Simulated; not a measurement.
According to the unnamed program at the PBE+D3(BJ) level (PAW), Sn in the diamond structure (Fd-3m) relaxes to a = 6.573 Å. Sn has 4 nearest neighbours from 2.85 Å (tetrahedral).

Electronic character: metallic (no gap).

An equation-of-state fit gives a bulk modulus of 385 kbar. The relaxed-ion elastic constants in GPa are C11 = 59.1, C12 = 30.1, C44 = 26.0. The elastic constants imply a Debye temperature near 194 K.

Measured, for comparison: gap (eV) 0.00 [temperature not stated; as given in arXiv:1807.05623] against 0.00 (no spin–orbit coupling); a (Å) 6.477 [static lattice; 0 K; as given in Daniel Mejia-Rodriguez, S. B. Trickey, Physical review. B. (2018), arXiv:1807.09216] against 6.573; B₀ (GPa) 42.8 [static lattice; 0 K; as given in Daniel Mejia-Rodriguez, S. B. Trickey, Physical review. B. (2018), arXiv:1807.09216] against 38.5. The calculation is for a static lattice.

This is a known low-temperature phase of the composition, computed here at zero pressure and temperature. The PBE+D3(BJ) relaxation kept the symmetry of its start; its stability against distortions is not shown here. The pairwise dispersion correction was not fitted to metals. As this level gives no gap, shear constants depend on the k-mesh and smearing (Fermi–Dirac, 0.1 eV here). Scalar-relativistic: spin–orbit coupling is off unless named, which matters more the heavier the elements.

Potentials: the later of the program's two PAW sets.
